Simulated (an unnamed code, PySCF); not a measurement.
# Zinc-blende BAs: properties by level of theory

Reference values: lattice constant a 4.777 Å (measured, room temperature, no zero-point or thermal correction; as tabulated in Lucero et al. (2012), arXiv:1111.4515); bulk modulus 142 GPa (measured, temperature not stated, no zero-point or thermal correction; as tabulated in PMC11618452 (zinc blende boron arsenide), quoting Tian et al.).

```
level (code)                   lattice parameter a (Å)  bulk modulus (GPa)
-----------------------------  -----------------------  ------------------
revPBE (unnamed code)                                  4.833                 126
B3LYP (VWN-RPA form) (unnamed code)                      [?]                 132
Hartree–Fock (unnamed code)                              [?]                 [?]
CCSD (PySCF)                                       [?]                 146
```

**Question.** What belongs in the gaps?

**Answer.** 
- B3LYP (VWN-RPA form) (unnamed code), lattice parameter a (Å): 4.822
- Hartree–Fock (unnamed code), lattice parameter a (Å): 4.827
- Hartree–Fock (unnamed code), bulk modulus (GPa): 149
- CCSD (PySCF), lattice parameter a (Å): 4.759

Differences from the reference values (errors of the level alone only where the reference is corrected to a static lattice):

```
level                 lattice constant a (%)  bulk modulus (%)
--------------------  ----------------------  ----------------
revPBE                                 +1.17             -11.3
B3LYP (VWN-RPA form)                   +0.94              -7.0
Hartree–Fock                           +1.05              +4.9
CCSD                                   -0.38              +2.8
```

Nearest: lattice constant a, not ranked (reference at room or unstated temperature); bulk modulus, not ranked (reference at room or unstated temperature).

The unnamed code's density-functional and Hartree–Fock values are scalar-relativistic unless marked +SOC, with PAW data made under PBE.

Differences are worked out from the printed values.

The CCSD values are extrapolated from small k-meshes and basis sets and are uncertain by at least 0.02 Å and 3 %, so their differences from the reference values are not resolved.

Static lattice: no zero-point or thermal effects.
